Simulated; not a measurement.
**BH2 (doublet): correlated methods under varied settings at angle H2–B1–H3 = 122.5°**

What do other methods and options give for BH2 (doublet) at this geometry, and how long do they take?

Program: an electronic-structure code, Gaussian basis. Level of theory: the settings change from run to run. These are calculated values, not measurements.

13 further runs of the same task are left out: 1 for a mislabelled method, 8 that didn't finish, 4 set aside as unsound or not needed.

## (1) The system

The geometry derives from a PBE0/def2-TZVP stationary point (not a proven minimum). One angle is set to the value named; bond lengths are kept.

3 atoms, charge 0, spin multiplicity 2.

Atoms are counted from 1 here; the program's logs count them from 0.

Bond lengths: B1–H2 1.191 Å, B1–H3 1.191 Å. Angles: H2–B1–H3 122.5°.

## (2) BCCD/cc-pVDZ

File in.yaml:

```yaml
crystal:
  periodic: [false, false, false]
  atoms:
    - {symbol: B, position_ang: [0.000000, -0.090050, 0.000000]}
    - {symbol: H, position_ang: [0.000000, 0.482933, -1.044410]}
    - {symbol: H, position_ang: [0.000000, 0.482933, 1.044410]}
basis:
  gaussian: {orbitals: cc-pVDZ}
magnetization: {spin_polarized: true, initial_magnetization: 1}
hamiltonian: {xc: {name: PBE}}
correlation: {method: bccd, electrons: outside_noble_gas}
scf: {lower_state_search: off}
output: {forces: true}
```

Started as:

```sh
$ dft run in.yaml --threads 1 --pin off --events-out ev --progress --plain --max-ram 2393MiB
```

What it wrote:

```text
Functional definition: PBE
  name "PBE"
  cite "Perdew, Burke & Ernzerhof, Phys. Rev. Lett. 77, 3865 (1996) doi:10.1103/PhysRevLett.77.3865"
  parent pbe
  parameter kappa = 0.804
  parameter beta = 0.06672455060314922
  exchange = pbe_x(kappa = kappa, mu = beta*pi^2/3)
  correlation = pbe_c(beta = beta)
these checks for a lower state are left out or cut short: starts, cluster_reference, orbital_swaps, neighbouring_geometries, increment
219 factors; integrals over basis functions are off by at most 1.1e-3 eV
mean field evaluation 1: about -703.3759 eV, gradient 8.2e0 eV
mean field evaluation 2: about -703.3742 eV, gradient 8.3e0 eV
mean field evaluation 4: about -704.0141 eV, gradient 7.5e-1 eV
mean field evaluation 8: about -704.0182 eV, gradient 2.3e-3 eV
mean field -704.01819252 eV, -25.8721913746 hartree, gradient 1.5e-6 eV, S^2 0.751365; 0 other end points of the search recorded, 0 dependent functions left out
1 core orbitals not correlated: weight in the atoms' cores, before any rotation towards them, 1.000 or more for the frozen orbitals, at most 0.000 for the correlated occupied ones
reference -700.65210916 eV, -25.7484900925 hartree; 3, 2 occupied and 20, 21 virtual orbitals, 219 factors
second order -1.84972712 eV of doubles, -0.06369091 eV of singles
cycle   1  -2.29530829 eV  change   -3.8e-1 eV  update   4.0e-2
cycle   2  -2.42159300 eV  change   -1.3e-1 eV  update   1.3e-2
cycle   3  -2.42767171 eV  change   -6.1e-3 eV  update   3.5e-3
cycle   4  -2.42850710 eV  change   -8.4e-4 eV  update   1.1e-3
cycle   5  -2.42837742 eV  change    1.3e-4 eV  update   3.0e-4
cycle   6  -2.42841664 eV  change   -3.9e-5 eV  update   7.1e-5
cycle   7  -2.42843338 eV  change   -1.7e-5 eV  update   2.2e-5
cycle   8  -2.42842787 eV  change    5.5e-6 eV  update   6.7e-6
cycle   9  -2.42842885 eV  change   -9.8e-7 eV  update   2.1e-6
cycle  10  -2.42842909 eV  change   -2.4e-7 eV  update   7.2e-7
the calculation of the forces begins
mean field evaluation 16: about -700.6521 eV, gradient 5.5e0 eV
Total energy: -703.08053825 eV, -25.8377332155 hartree
Atom 0 at     0.000000    -0.090050     0.000000 Å, force     0.000000    -0.006756    -0.000000 eV/Å
Atom 1 at     0.000000     0.482933    -1.044410 Å, force    -0.000000     0.003378    -0.507778 eV/Å
Atom 2 at     0.000000     0.482933     1.044410 Å, force    -0.000000     0.003378     0.507778 eV/Å
Dipole moment:    -0.000000     0.078636    -0.000000 e Å
Checks for a lower state left out: starts, cluster_reference, orbital_swaps, neighbouring_geometries, increment
```

It took 0.93 s on 1 thread of Arm Neoverse V1, shared host.

From the report: ⟨S²⟩ of the determinant 0.751 (pure doublet: 0.75); correlation -2.4284 eV; largest double amplitude 0.05.

## (3) CASSCF(3,6)/def2-mTZVP

File in.yaml:

```yaml
crystal:
  periodic: [false, false, false]
  atoms:
    - {symbol: B, position_ang: [0.000000, -0.090050, 0.000000]}
    - {symbol: H, position_ang: [0.000000, 0.482933, -1.044410]}
    - {symbol: H, position_ang: [0.000000, 0.482933, 1.044410]}
basis:
  gaussian: {orbitals: def2-mTZVP, point_charges: [{charge: -0.50, position_ang: [4.645, -0.279, 0.689]}]}
magnetization: {spin_polarized: false, initial_magnetization: 1}
correlation: {active_space: {window: {electrons: 3, orbitals: 6}, states: [{multiplicity: 2, weights: [1, 1, 1, 1]}], root: 0}}
scf: {lower_state_search: full}
```

Same command.

What it wrote:

```text
Functional definition: HF
  name "HF"
  cite "Fock, Z. Phys. 61, 126 (1930) doi:10.1007/BF01340294"
  parent pbe
  exchange = exact_x
  correlation = 0
421 factors; integrals over basis functions are off by at most 1.8e-7 eV
mean field evaluation 1: about -700.1451 eV, gradient 8.8e0 eV
mean field evaluation 2: about -700.1440 eV, gradient 8.8e0 eV
mean field evaluation 4: about -700.8610 eV, gradient 3.2e-1 eV
mean field evaluation 8: about -700.8616 eV, gradient 3.3e-4 eV
mean field evaluation 16: about -700.6070 eV, gradient 5.6e0 eV
mean field evaluation 32: about -700.8616 eV, gradient 3.0e-7 eV
mean field -700.86159024 eV, -25.7561883803 hartree, gradient 8.6e-7 eV, S^2 0.750000; 3 other end points of the search recorded, 0 dependent functions left out
reference -700.86159024 eV, -25.7561883803 hartree; 4, 3 occupied and 21, 22 virtual orbitals, 421 factors
state -701.28658912 eV, -25.7718068009 hartree
state -699.36258443 eV, -25.7011009327 hartree
state -694.47068615 eV, -25.5213269868 hartree
state -694.20633945 eV, -25.5116124247 hartree
Total energy: -701.28658912 eV, -25.7718068009 hartree
```

It took 0.99 s on 1 thread of Arm Neoverse V1, shared host.

From the report: 90 determinants; active occupations (of the averaged states) 1.48, 0.95, 0.54, 0.01, 0.01, 0.00.

## (4) CCSD on UHF/def2-SVP

File in.yaml:

```yaml
crystal:
  periodic: [false, false, false]
  atoms:
    - {symbol: B, position_ang: [0.000000, -0.090050, 0.000000]}
    - {symbol: H, position_ang: [0.000000, 0.482933, -1.044410]}
    - {symbol: H, position_ang: [0.000000, 0.482933, 1.044410]}
basis:
  gaussian: {orbitals: def2-SVP}
magnetization: {spin_polarized: true, initial_magnetization: 1}
correlation: {method: ccsd, electrons: valence}
accuracy: high
scf: {lower_state_search: off}
```

Launched as before.

What it wrote:

```text
Functional definition: HF
  name "HF"
  cite "Fock, Z. Phys. 61, 126 (1930) doi:10.1007/BF01340294"
  parent pbe
  exchange = exact_x
  correlation = 0
these checks for a lower state are left out or cut short: stability, starts, cluster_reference, orbital_swaps, neighbouring_geometries, increment
480 factors; integrals over basis functions are off by at most 2.4e-9 eV
mean field evaluation 1: about -699.4922 eV, gradient 7.3e0 eV
mean field evaluation 2: about -699.4926 eV, gradient 7.3e0 eV
mean field evaluation 4: about -700.1567 eV, gradient 6.7e-1 eV
mean field evaluation 8: about -700.1668 eV, gradient 5.1e-3 eV
mean field -700.16682115 eV, -25.7306560870 hartree, gradient 8.4e-8 eV, S^2 0.752407; 0 other end points of the search recorded, 0 dependent functions left out
1 core orbitals not correlated: weight in the atoms' cores, before any rotation towards them, 1.000 or more for the frozen orbitals, at most 0.000 for the correlated occupied ones
reference -700.16682115 eV, -25.7306560870 hartree; 3, 2 occupied and 20, 21 virtual orbitals, 480 factors
second order -1.80553261 eV of doubles, -0.00000000 eV of singles
cycle   1  -2.18044755 eV  change   -3.7e-1 eV  update   4.0e-2
cycle   2  -2.31058648 eV  change   -1.3e-1 eV  update   1.4e-2
cycle   3  -2.31663725 eV  change   -6.1e-3 eV  update   4.3e-3
cycle   4  -2.31741751 eV  change   -7.8e-4 eV  update   1.2e-3
cycle   5  -2.31714007 eV  change    2.8e-4 eV  update   2.3e-4
cycle   6  -2.31719741 eV  change   -5.7e-5 eV  update   6.7e-5
cycle   7  -2.31722119 eV  change   -2.4e-5 eV  update   2.2e-5
cycle   8  -2.31720667 eV  change    1.5e-5 eV  update   7.3e-6
cycle   9  -2.31721216 eV  change   -5.5e-6 eV  update   2.0e-6
cycle  10  -2.31721088 eV  change    1.3e-6 eV  update   6.0e-7
cycle  11  -2.31721085 eV  change    2.2e-8 eV  update   1.9e-7
cycle  12  -2.31721091 eV  change   -5.8e-8 eV  update   6.7e-8
cycle  13  -2.31721091 eV  change  -8.5e-10 eV  update   2.1e-8
cycle  14  -2.31721092 eV  change   -1.2e-8 eV  update   1.2e-8
cycle  15  -2.31721087 eV  change    5.4e-8 eV  update   3.7e-8
cycle  16  -2.31721087 eV  change    3.9e-9 eV  update   1.2e-8
cycle  17  -2.31721087 eV  change   8.9e-10 eV  update   3.2e-9
cycle  18  -2.31721087 eV  change   4.1e-11 eV  update  9.8e-10
cycle  19  -2.31721087 eV  change   1.5e-10 eV  update  2.6e-10
Total energy: -702.48403201 eV, -25.8158120156 hartree
Checks for a lower state left out: stability, starts, cluster_reference, orbital_swaps, neighbouring_geometries, increment
```

Wall time 0.33 s (1 thread of Arm Neoverse V1, shared host).

From the report: ⟨S²⟩ of the determinant 0.752 (pure doublet: 0.75); correlation -2.3172 eV; T1 0.007; largest double amplitude 0.05.

## (5) BCCD(T) on UHF/STO-3G

Changes to in.yaml since step 4:

```diff
@@ -7,6 +7,5 @@
 basis:
-  gaussian: {orbitals: def2-SVP}
+  gaussian: {orbitals: STO-3G}
 magnetization: {spin_polarized: true, initial_magnetization: 1}
-correlation: {method: ccsd, electrons: valence}
-accuracy: high
-scf: {lower_state_search: off}
+correlation: {method: bccd_t, electrons: all}
+output: {forces: true}
```

Launched as before.

What it wrote:

```text
Functional definition: HF
  name "HF"
  cite "Fock, Z. Phys. 61, 126 (1930) doi:10.1007/BF01340294"
  parent pbe
  exchange = exact_x
  correlation = 0
85 factors; integrals over basis functions are off by at most 1.3e-5 eV
mean field evaluation 1: about -690.5300 eV, gradient 7.7e0 eV
mean field evaluation 2: about -690.5322 eV, gradient 7.6e0 eV
mean field evaluation 4: about -691.4095 eV, gradient 7.6e-1 eV
mean field evaluation 8: about -691.4209 eV, gradient 9.4e-3 eV
mean field evaluation 16: about -691.4255 eV, gradient 3.4e-1 eV
mean field evaluation 32: about -689.4488 eV, gradient 2.7e-3 eV
mean field -691.42087498 eV, -25.4092484938 hartree, gradient 1.2e-6 eV, S^2 0.751472; 2 other end points of the search recorded, 0 dependent functions left out
determinant -691.42087498 eV, -25.4092484938 hartree, with singles and doubles -692.44353901 eV, -25.4468307034 hartree
determinant -689.44876361 eV, -25.3367747375 hartree, with singles and doubles -690.63043793 eV, -25.3802004677 hartree
reference -691.42087498 eV, -25.4092484938 hartree; 4, 3 occupied and 3, 4 virtual orbitals, 85 factors
second order -0.66958203 eV of doubles, -0.00000000 eV of singles
cycle   1  -1.02274935 eV  change   -8.5e-5 eV  update   7.4e-4
cycle   2  -1.02265811 eV  change    9.1e-5 eV  update   1.9e-4
cycle   3  -1.02260428 eV  change    5.4e-5 eV  update   7.8e-5
cycle   4  -1.02263139 eV  change   -2.7e-5 eV  update   8.7e-6
cycle   5  -1.02263607 eV  change   -4.7e-6 eV  update   2.3e-6
cycle   6  -1.02263709 eV  change   -1.0e-6 eV  update   6.2e-7
perturbative correction -0.00627738 eV, -0.0002306896 hartree
the calculation of the forces begins
Total energy: -692.44978946 eV, -25.4470604032 hartree
Atom 0 at     0.000000    -0.090050     0.000000 Å, force     0.000000     0.176252    -0.000000 eV/Å
Atom 1 at     0.000000     0.482933    -1.044410 Å, force    -0.000000    -0.088126     0.123716 eV/Å
Atom 2 at     0.000000     0.482933     1.044410 Å, force     0.000000    -0.088126    -0.123716 eV/Å
Dipole moment:    -0.000000    -0.036505     0.000000 e Å
```

It took 0.27 s on 1 thread of Arm Neoverse V1, shared host.

From the report: ⟨S²⟩ of the determinant 0.751 (pure doublet: 0.75); correlation -1.0289 eV; largest double amplitude 0.06.

## (6) CCSD(T) on UHF/aug-cc-pVDZ

Changes to in.yaml since step 5:

```diff
@@ -7,5 +7,4 @@
 basis:
-  gaussian: {orbitals: STO-3G}
+  gaussian: {orbitals: aug-cc-pVDZ}
 magnetization: {spin_polarized: true, initial_magnetization: 1}
-correlation: {method: bccd_t, electrons: all}
-output: {forces: true}
+correlation: {method: ccsd_t, electrons: valence}
```

Launched as before.

What it wrote:

```text
Functional definition: HF
  name "HF"
  cite "Fock, Z. Phys. 61, 126 (1930) doi:10.1007/BF01340294"
  parent pbe
  exchange = exact_x
  correlation = 0
396 factors; integrals over basis functions are off by at most 7.5e-4 eV
mean field evaluation 1: about -700.0632 eV, gradient 7.2e0 eV
mean field evaluation 2: about -700.0622 eV, gradient 7.2e0 eV
mean field evaluation 4: about -700.7726 eV, gradient 6.5e-1 eV
mean field evaluation 8: about -700.7829 eV, gradient 1.6e-3 eV
mean field evaluation 16: about -694.8972 eV, gradient 9.4e0 eV
mean field evaluation 32: about -700.7801 eV, gradient 3.5e-1 eV
mean field evaluation 64: about -699.2111 eV, gradient 1.8e-1 eV
mean field evaluation 96: about -689.9785 eV, gradient 9.3e-3 eV
mean field -700.78293917 eV, -25.7532980068 hartree, gradient 2.3e-6 eV, S^2 0.753323; 5 other end points of the search recorded, 0 dependent functions left out
determinant -700.78293917 eV, -25.7532980068 hartree, with singles and doubles -703.20629324 eV, -25.8423546261 hartree
determinant -699.21184223 eV, -25.6955612592 hartree, with singles and doubles -701.78273312 eV, -25.7900397569 hartree
1 core orbitals not correlated: weight in the atoms' cores, before any rotation towards them, 1.000 or more for the frozen orbitals, at most 0.000 for the correlated occupied ones
reference -700.78293917 eV, -25.7532980068 hartree; 3, 2 occupied and 37, 38 virtual orbitals, 396 factors
second order -1.86803999 eV of doubles, -0.00000000 eV of singles
cycle   1  -2.40563472 eV  change   -1.1e-1 eV  update   1.4e-2
cycle   2  -2.41014316 eV  change   -4.5e-3 eV  update   4.8e-3
cycle   3  -2.41290667 eV  change   -2.8e-3 eV  update   1.6e-3
cycle   4  -2.41361050 eV  change   -7.0e-4 eV  update   5.2e-4
cycle   5  -2.41367216 eV  change   -6.2e-5 eV  update   1.9e-4
cycle   6  -2.41371215 eV  change   -4.0e-5 eV  update   6.8e-5
cycle   7  -2.41373425 eV  change   -2.2e-5 eV  update   2.1e-5
cycle   8  -2.41373753 eV  change   -3.3e-6 eV  update   6.4e-6
cycle   9  -2.41373740 eV  change    1.2e-7 eV  update   2.4e-6
perturbative correction -0.03722838 eV, -0.0013681179 hartree
Total energy: -703.23390496 eV, -25.8433693382 hartree
```

Run time: 0.75 s. Hardware: 1 thread of Arm Neoverse V1, shared host.

From the report: ⟨S²⟩ of the determinant 0.753 (pure doublet: 0.75); correlation -2.4510 eV; T1 0.009; largest double amplitude 0.03.

[end of part 1 of 2]
